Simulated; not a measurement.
# C4H3ClS (singlet): from a generated start to a stationary point

Aim: relax a generated start of C4H3ClS (singlet) and see which bonds hold.

Computed with an electronic-structure code, Gaussian basis. Level: RKS PBE0/def2-SVP.

4 further runs of the same task are left out: 4 that didn't finish.

**1. The system as given**

9 atoms, charge 0, spin multiplicity 1.

Atoms are counted from 1 here; the program's logs count them from 0.

Bond lengths: Cl1–C2 1.731 Å, C2–C3 1.417 Å, C2–C6 1.386 Å, C3–C4 1.340 Å, C3–H7 1.125 Å, C4–S5 1.745 Å, C4–H8 1.073 Å, S5–C6 1.733 Å, C6–H9 1.097 Å. Angles: Cl1–C2–C3 121.8°, Cl1–C2–C6 126.7°, C3–C2–C6 111.5°, C2–C3–C4 114.9°, C2–C3–H7 122.9°, C4–C3–H7 121.8°, C3–C4–S5 110.6°, C3–C4–H8 130.9°, S5–C4–H8 117.9°, C4–S5–C6 91.6°, C2–C6–S5 111.1°, C2–C6–H9 126.1°, S5–C6–H9 122.9°.

The start is a generated structure. Sticks and bond lists go by distance. 

**2. Relaxation**

Input file in.yaml:

```yaml
crystal:
  periodic: [false, false, false]
  atoms:
    - {symbol: Cl, position_ang: [0.466700, 0.232300, 2.585800]}
    - {symbol: C, position_ang: [0.055800, 0.204400, 0.904600]}
    - {symbol: C, position_ang: [0.551000, -0.796200, 0.031700]}
    - {symbol: C, position_ang: [0.224600, -0.631300, -1.257400]}
    - {symbol: S, position_ang: [-0.881300, 0.704800, -1.445600]}
    - {symbol: C, position_ang: [-0.753500, 1.108900, 0.235100]}
    - {symbol: H, position_ang: [1.271800, -1.593500, 0.363500]}
    - {symbol: H, position_ang: [0.428300, -1.239500, -2.117800]}
    - {symbol: H, position_ang: [-1.274900, 1.963800, 0.683000]}
basis:
  gaussian: {orbitals: def2-SVP}
hamiltonian: {xc: pbe0}
relax: {f_tol: 0.01, max_steps: 150}
```

Launch:

```sh
> dft run in.yaml --threads 1 --pin off --events-out ev --progress --plain --max-ram 16896MiB --backend cuda --devices 0, --max-vram 18GiB
```

The log of the run, cut to the lines that bear on the results:

```text
Functional definition: PBE0
  name "PBE0"
  cite "Adamo & Barone, J. Chem. Phys. 110, 6158 (1999) doi:10.1063/1.478522"
  cite "Perdew, Burke & Ernzerhof, Phys. Rev. Lett. 77, 3865 (1996) doi:10.1103/PhysRevLett.77.3865"
  parent pbe
[...]
1182 factors; integrals over basis functions are off by at most 2.7e-4 eV
[...]
mean field -27531.07736525 eV, -1011.7484319385 hartree, gradient 7.1e-6 eV, S^2 0.000000; 0 other end points of the search recorded, 0 dependent functions left out
[...]
reference -27531.07738737 eV, -1011.7484327514 hartree; 30, 30 occupied and 77, 77 virtual orbitals, 1182 factors
relax step   1: F+E_penalty+E_count = -27531.07736525 eV  Δ(F+E_penalty+E_count) = +0.000e0 eV  max|allowed force component| = 2.123e0 eV/Å  Δτ_max = 0.0000 Å  (29 SCF iters, accepted)
[...]
relax step   5: F+E_penalty+E_count = -27531.20220303 eV  Δ(F+E_penalty+E_count) = -3.264e-4 eV  max|allowed force component| = 3.491e-2 eV/Å  Δτ_max = 0.0068 Å  (26 SCF iters, accepted)
[...]
relax step   6: F+E_penalty+E_count = -27531.20230570 eV  Δ(F+E_penalty+E_count) = -1.027e-4 eV  max|allowed force component| = 9.196e-3 eV/Å  Δτ_max = 0.0048 Å  (26 SCF iters, accepted)
1182 factors; integrals over basis functions are off by at most 2.5e-4 eV
[...]
mean field -27531.20230570 eV, -1011.7530234154 hartree, gradient 1.1e-5 eV, S^2 0.000000; 1 other end points of the search recorded, 0 dependent functions left out
[...]
reference -27531.20232770 eV, -1011.7530242238 hartree; 30, 30 occupied and 77, 77 virtual orbitals, 1182 factors
Total energy: -27531.20232770 eV, -1011.7530242238 hartree
Atom 0 at     0.421975     0.263971     2.577008 Å, force    -0.002599     0.001861    -0.006681 eV/Å
Atom 1 at     0.070393     0.199404     0.891241 Å, force     0.003228    -0.006477    -0.006253 eV/Å
Atom 2 at     0.605454    -0.801108     0.028803 Å, force    -0.002535     0.006518     0.009196 eV/Å
Atom 3 at     0.176765    -0.634315    -1.259433 Å, force    -0.000979    -0.001622    -0.008601 eV/Å
Atom 4 at    -0.863283     0.721580    -1.419388 Å, force    -0.005278     0.005075    -0.007082 eV/Å
Atom 5 at    -0.744260     1.096171     0.250374 Å, force     0.006025    -0.006642     0.006165 eV/Å
Atom 6 at     1.272133    -1.595601     0.363574 Å, force    -0.002250     0.003629     0.003253 eV/Å
Atom 7 at     0.419596    -1.242288    -2.130118 Å, force     0.002095    -0.000762     0.005251 eV/Å
Atom 8 at    -1.270273     1.945885     0.680839 Å, force     0.002293    -0.001580     0.004751 eV/Å
Dipole moment:    -0.011917    -0.061646    -0.242470 e Å
```

Wall time 8.5 s (1 × NVIDIA H100 80GB HBM3 with 1 thread of AMD EPYC 7R13 (Zen 3), shared host); peak host memory 0.83 GiB.

Along the way:

```
step  energy from step 1 (eV)  largest force component (eV/Å)
   1                   0.0000                          2.1226
   2                  -0.0393                          1.2713
   3                  -0.1159                          0.6215
   4                  -0.1245                          0.1235
   5                  -0.1248                          0.0349
   6                  -0.1249                          0.0092
```

Distances of close pairs at the start and the end, largest changes first:

```
 bond  before (Å)  after (Å)  change (Å)
C3–H7       1.125      1.090      -0.035
C4–S5       1.745      1.716      -0.028
C3–C4       1.340      1.368      +0.028
S5–C6       1.733      1.715      -0.018
C4–H8       1.073      1.089      +0.016
C2–C6       1.386      1.371      -0.016
C6–H9       1.097      1.088      -0.009
C2–C3       1.417      1.425      +0.008
```

Mulliken charges at the end point, from the report:

```
atom  value (e)
 Cl1      -0.09
  C2       0.02
  C3       0.04
  C4      -0.13
  S5       0.10
  C6      -0.11
  H7       0.04
  H8       0.08
  H9       0.07
```

At the end: Bond lengths: Cl1–C2 1.723 Å, C2–C3 1.425 Å, C2–C6 1.371 Å, C3–C4 1.368 Å, C3–H7 1.090 Å, C4–S5 1.716 Å, C4–H8 1.089 Å, S5–C6 1.715 Å, C6–H9 1.088 Å. Angles: Cl1–C2–C3 122.8°, Cl1–C2–C6 123.7°, C3–C2–C6 113.5°, C2–C3–C4 111.5°, C2–C3–H7 123.7°, C4–C3–H7 124.7°, C3–C4–S5 112.0°, C3–C4–H8 127.9°, S5–C4–H8 120.1°, C4–S5–C6 92.3°, C2–C6–S5 110.7°, C2–C6–H9 127.8°, S5–C6–H9 121.5°.

**3. Results**

| quantity | value |
| --- | --- |
| steps | 6 |
| energy gained | 0.125 eV |
| shift from the start (rms) | 0.035 Å |
| total energy | -27531.2023 eV |
| dipole moment | 1.20 D |

In words: The bonds of the start are those of the end. C3–H7 went from 1.125 to 1.090 Å. No vibrations were run, so this is a stationary point, not a proven minimum, and this spin need not be the ground state's.
